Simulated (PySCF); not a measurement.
PySCF input (M06-2X/def2-TZVPD):

```python
from pyscf import gto, scf, dft

mol = gto.M(
    atom='''
    C    -0.00526853   -0.07818118    0.25668291
    C     0.21432733   -0.71945097   -0.90441436
    C    -0.06417696    0.73770674   -1.00647025
    C    -0.11661065   -0.06504015    1.60843093
    H     0.43553374   -1.62494026   -1.43935488
    H     0.75052162    1.42463687   -1.23460956
    H    -1.03194270    1.07391313   -1.37801979
    H     0.01552548   -0.97202136    2.18420501
    H    -0.33926529    0.84820500    2.14240385
    ''',
    basis='def2-tzvpd',
    charge=0,
    spin=1,
    verbose=4,
)

mf = dft.UKS(mol, xc='m062x').density_fit(auxbasis='def2-universal-jkfit')
mf.grids.level = 4
mf.conv_tol = 1e-9
mf.max_cycle = 100
mf.max_memory = 1500
mf.kernel()
if not mf.converged:
    mf = mf.newton()
    mf.kernel(mf.make_rdm1())
for _ in range(2):
    mo, _, stable, _ = mf.stability(return_status=True)
    if stable:
        break
    mf.kernel(mf.make_rdm1(mo, mf.mo_occ))
mf.analyze()
```

Output:

```
PySCF version 2.14.0

[INPUT] verbose = 4
[INPUT] num. atoms = 9
[INPUT] num. electrons = 29
[INPUT] charge = 0
[INPUT] spin (= nelec alpha-beta = 2S) = 1
[INPUT] symmetry False subgroup None
[INPUT] Mole.unit = angstrom
[INPUT] Symbol           X                Y                Z      unit          X                Y                Z       unit  Magmom
[INPUT]  1 C     -0.005268530000  -0.078181180000   0.256682910000 AA   -0.009956078779  -0.147741018295   0.485060400756 Bohr   0.0
[INPUT]  2 C      0.214327330000  -0.719450970000  -0.904414360000 AA    0.405019954709  -1.359565293353  -1.709095443524 Bohr   0.0
[INPUT]  3 C     -0.064176960000   0.737706740000  -1.006470250000 AA   -0.121276877907   1.394063698846  -1.901953125023 Bohr   0.0
[INPUT]  4 C     -0.116610650000  -0.065040150000   1.608430930000 AA   -0.220362191708  -0.122908070601   3.039493947979 Bohr   0.0
[INPUT]  5 H      0.435533740000  -1.624940260000  -1.439354880000 AA    0.823039486608  -3.070692060180  -2.719986519256 Bohr   0.0
[INPUT]  6 H      0.750521620000   1.424636870000  -1.234609560000 AA    1.418280312365   2.692173511258  -2.333073939170 Bohr   0.0
[INPUT]  7 H     -1.031942700000   1.073913130000  -1.378019790000 AA   -1.950089079244   2.029401697274  -2.604079997331 Bohr   0.0
[INPUT]  8 H      0.015525480000  -0.972021360000   2.184205010000 AA    0.029338905152  -1.836854157627   4.127549268803 Bohr   0.0
[INPUT]  9 H     -0.339265290000   0.848205000000   2.142403850000 AA   -0.641118481671   1.602875147487   4.048556524714 Bohr   0.0

nuclear repulsion = 102.252582188902
number of shells = 77
number of NR pGTOs = 263
number of NR cGTOs = 193
basis = def2-tzvpd
ecp = {}

******** <class 'pyscf.df.df_jk.DFUKS'> ********
method = DFUKS
initial guess = minao
damping factor = 0
level_shift factor = 0
DIIS = <class 'pyscf.scf.diis.CDIIS'>
diis_start_cycle = 1
diis_space = 8
diis_damp = 0
SCF conv_tol = 1e-09
SCF conv_tol_grad = None
SCF max_cycles = 100
direct_scf = False
number electrons alpha = 15  beta = 14
XC library pyscf.dft.libxc version 7.1.2
    S. Lehtola, C. Steigemann, M. J. T. Oliveira, and M. A. L. Marques,  SoftwareX 7, 1–5 (2018)
XC functionals = m062x
    Y. Zhao and D. G. Truhlar,  Theor. Chem. Acc. 120, 215 (2008)
    Y. Zhao and D. G. Truhlar,  Theor. Chem. Acc. 120, 215 (2008)
radial grids:
    Treutler-Ahlrichs [JCP 102, 346 (1995); DOI:10.1063/1.469408] (M4) radial grids

becke partition: Becke, JCP 88, 2547 (1988); DOI:10.1063/1.454033
pruning grids: <function nwchem_prune>
grids dens level: 4
symmetrized grids: False
atomic radii adjust function: <function treutler_atomic_radii_adjust>
small_rho_cutoff = 0
Set gradient conv threshold to 3.16228e-05
tot grids = 192976
******** <class 'pyscf.df.df.DF'> ********
auxbasis = def2-universal-jkfit
init E= -156.02713213197
[...]
  beta  nocc = 14  HOMO = -0.32724430640604  LUMO = -0.0608840564998623
  HOMO = -0.251480351637  LUMO = -0.0608840564999  gap/eV = 5.18639
Extra cycle  E= -155.279189808748  delta_E= -9.95e-12  |g|= 2.41e-06  |ddm|= 1.82e-05
converged SCF energy = -155.279189808748  <S^2> = 0.77890652  2S+1 = 2.0287006
uhf_internal: lowest eigs of H = [0.1686225  0.29808765 0.33831398]
<class 'pyscf.df.df_jk.DFUKS'> wavefunction is stable in the internal stability analysis
**** SCF Summaries ****
Total Energy =                        -155.279189808747901
Nuclear Repulsion Energy =             102.252582188901599
One-electron Energy =                 -409.557410601617050
Two-electron Energy =                  152.025638603967536
Two-electron Coulomb Energy =          175.478455501326607
DFT Exchange-Correlation Energy =      -23.452816897359060
HOMO-LUMO gap [eV] =                     5.186389360946114
**** MO energy ****
                             alpha | beta                alpha | beta
MO #1   energy= -10.5626380052683  | -10.5585258759641  occ= 1 | 1
MO #2   energy= -10.5555353994945  | -10.5571192528683  occ= 1 | 1
MO #3   energy= -10.5483005865464  | -10.5486635561636  occ= 1 | 1
MO #4   energy= -10.547905469279   | -10.5443526542629  occ= 1 | 1
MO #5   energy= -0.980570691722857 | -0.970827950268482 occ= 1 | 1
MO #6   energy= -0.819634825938966 | -0.802171534961548 occ= 1 | 1
MO #7   energy= -0.686993986244545 | -0.675117569755432 occ= 1 | 1
MO #8   energy= -0.620566756243093 | -0.610123404020417 occ= 1 | 1
MO #9   energy= -0.551979103054158 | -0.544425602688293 occ= 1 | 1
MO #10  energy= -0.523091677403691 | -0.509613225825483 occ= 1 | 1
MO #11  energy= -0.513795291363152 | -0.506186355666381 occ= 1 | 1
MO #12  energy= -0.399622747620395 | -0.387535859831832 occ= 1 | 1
MO #13  energy= -0.36264717585891  | -0.356164450047419 occ= 1 | 1
MO #14  energy= -0.355987702042717 | -0.32724430640604  occ= 1 | 1
MO #15  energy= -0.251480351636545 | -0.0608840564998623 occ= 1 | 0
MO #16  energy= 0.0236792043474825 | 0.0187487688679212 occ= 0 | 0
MO #17  energy= 0.0432065724023878 | 0.0394857109035272 occ= 0 | 0
MO #18  energy= 0.0449855344859994 | 0.0433401423347206 occ= 0 | 0
MO #19  energy= 0.0691813690482176 | 0.0692115873789886 occ= 0 | 0
MO #20  energy= 0.0717401314332566 | 0.0783983958616536 occ= 0 | 0
MO #21  energy= 0.0894732772429164 | 0.0872980112131209 occ= 0 | 0
MO #22  energy= 0.110576130830047  | 0.107956688003458  occ= 0 | 0
MO #23  energy= 0.116603497353752  | 0.111717267201317  occ= 0 | 0
MO #24  energy= 0.13752916249608   | 0.136207488971989  occ= 0 | 0
MO #25  energy= 0.148708910227645  | 0.146760268659343  occ= 0 | 0
MO #26  energy= 0.162427920907518  | 0.147685002116552  occ= 0 | 0
MO #27  energy= 0.164088793519962  | 0.156514914320835  occ= 0 | 0
MO #28  energy= 0.182188967028276  | 0.180924903082896  occ= 0 | 0
MO #29  energy= 0.182513510172536  | 0.183142117266802  occ= 0 | 0
MO #30  energy= 0.203974056042797  | 0.189888177380027  occ= 0 | 0
MO #31  energy= 0.205270656789877  | 0.201553357288054  occ= 0 | 0
MO #32  energy= 0.226708896194124  | 0.221673992273231  occ= 0 | 0
MO #33  energy= 0.226726676438438  | 0.225373822444787  occ= 0 | 0
MO #34  energy= 0.23858586905934   | 0.235141918488841  occ= 0 | 0
MO #35  energy= 0.245415525602694  | 0.243716063029457  occ= 0 | 0
MO #36  energy= 0.2535087093077    | 0.24845959349204   occ= 0 | 0
MO #37  energy= 0.266282705744331  | 0.25962350514004   occ= 0 | 0
MO #38  energy= 0.268691303841994  | 0.26790933486664   occ= 0 | 0
MO #39  energy= 0.275816247965125  | 0.274020182106604  occ= 0 | 0
MO #40  energy= 0.287877563852551  | 0.277277707009591  occ= 0 | 0
MO #41  energy= 0.292975865210012  | 0.284084909805843  occ= 0 | 0
MO #42  energy= 0.314108738558718  | 0.309125052405756  occ= 0 | 0
MO #43  energy= 0.329740903040539  | 0.316806153458523  occ= 0 | 0
MO #44  energy= 0.333049716865106  | 0.320497412847865  occ= 0 | 0
MO #45  energy= 0.338910007370008  | 0.330932904140577  occ= 0 | 0
MO #46  energy= 0.338971255576827  | 0.334345770004928  occ= 0 | 0
MO #47  energy= 0.343332828657806  | 0.340131792693779  occ= 0 | 0
MO #48  energy= 0.350669951822217  | 0.347514918184846  occ= 0 | 0
MO #49  energy= 0.366508363630047  | 0.347941263706204  occ= 0 | 0
MO #50  energy= 0.367985697058514  | 0.362441386570216  occ= 0 | 0
MO #51  energy= 0.375123593066631  | 0.372181295093853  occ= 0 | 0
MO #52  energy= 0.398056647973111  | 0.389330307547531  occ= 0 | 0
MO #53  energy= 0.403225083867381  | 0.390587312976742  occ= 0 | 0
MO #54  energy= 0.406277695836465  | 0.398658399923557  occ= 0 | 0
MO #55  energy= 0.411682244499907  | 0.399462020156399  occ= 0 | 0
MO #56  energy= 0.420591798526734  | 0.416937555194237  occ= 0 | 0
MO #57  energy= 0.431175174159716  | 0.429697927183796  occ= 0 | 0
MO #58  energy= 0.451312375579765  | 0.443583834719547  occ= 0 | 0
MO #59  energy= 0.454976648073078  | 0.447149825219692  occ= 0 | 0
MO #60  energy= 0.473061389895867  | 0.464793841866862  occ= 0 | 0
MO #61  energy= 0.476958888148924  | 0.467656801401118  occ= 0 | 0
MO #62  energy= 0.504821293786494  | 0.502107046679404  occ= 0 | 0
MO #63  energy= 0.510852164011494  | 0.504908984879033  occ= 0 | 0
MO #64  energy= 0.543565935245046  | 0.530702784885767  occ= 0 | 0
MO #65  energy= 0.546964902742622  | 0.534882887651569  occ= 0 | 0
MO #66  energy= 0.55495090169261   | 0.55219303724921   occ= 0 | 0
MO #67  energy= 0.567112632429546  | 0.561915951108465  occ= 0 | 0
MO #68  energy= 0.613659086059743  | 0.599186639836734  occ= 0 | 0
MO #69  energy= 0.615523993905913  | 0.599279539146642  occ= 0 | 0
MO #70  energy= 0.63428016715563   | 0.624816409385432  occ= 0 | 0
MO #71  energy= 0.64138385234654   | 0.633380414812828  occ= 0 | 0
MO #72  energy= 0.644685705055825  | 0.645820339844122  occ= 0 | 0
MO #73  energy= 0.656365193727507  | 0.649927913289757  occ= 0 | 0
MO #74  energy= 0.669738820532484  | 0.664714130417592  occ= 0 | 0
MO #75  energy= 0.689688008324627  | 0.679434548670615  occ= 0 | 0
MO #76  energy= 0.719766883974591  | 0.718530129583139  occ= 0 | 0
MO #77  energy= 0.72224023698075   | 0.719286314617448  occ= 0 | 0
MO #78  energy= 0.731063595357818  | 0.730242691590818  occ= 0 | 0
MO #79  energy= 0.754119194430204  | 0.751127662170691  occ= 0 | 0
MO #80  energy= 0.7672598802507    | 0.762034471328464  occ= 0 | 0
MO #81  energy= 0.783345056924417  | 0.769400225378255  occ= 0 | 0
MO #82  energy= 0.797048188841036  | 0.791274296255396  occ= 0 | 0
MO #83  energy= 0.809814572698543  | 0.802553978215013  occ= 0 | 0
MO #84  energy= 0.861164073043758  | 0.857956963171189  occ= 0 | 0
MO #85  energy= 0.863629049935492  | 0.86061645114697   occ= 0 | 0
MO #86  energy= 0.883663675302343  | 0.881983750729938  occ= 0 | 0
MO #87  energy= 0.941252805638168  | 0.942439718478131  occ= 0 | 0
MO #88  energy= 0.98828747072393   | 0.982117013670959  occ= 0 | 0
MO #89  energy= 0.991249250480812  | 0.988124256388318  occ= 0 | 0
MO #90  energy= 1.06722226472307   | 1.06801499896598   occ= 0 | 0
MO #91  energy= 1.08718566198112   | 1.08954771129471   occ= 0 | 0
MO #92  energy= 1.09646309449734   | 1.09722299501024   occ= 0 | 0
MO #93  energy= 1.15834517859418   | 1.15874947772247   occ= 0 | 0
MO #94  energy= 1.16639673422192   | 1.16923193487885   occ= 0 | 0
MO #95  energy= 1.20216083063777   | 1.20294073867641   occ= 0 | 0
MO #96  energy= 1.23211201798044   | 1.23072690133709   occ= 0 | 0
MO #97  energy= 1.2410921661877    | 1.24020581013925   occ= 0 | 0
MO #98  energy= 1.24651542497285   | 1.24693707557867   occ= 0 | 0
MO #99  energy= 1.33322243844056   | 1.33401576643897   occ= 0 | 0
MO #100 energy= 1.37115269070443   | 1.37133966974001   occ= 0 | 0
MO #101 energy= 1.39789634024343   | 1.4035523325271    occ= 0 | 0
MO #102 energy= 1.41341950251543   | 1.41249057029871   occ= 0 | 0
MO #103 energy= 1.4775559021214    | 1.48318934544506   occ= 0 | 0
MO #104 energy= 1.57688912079579   | 1.57027914573401   occ= 0 | 0
```
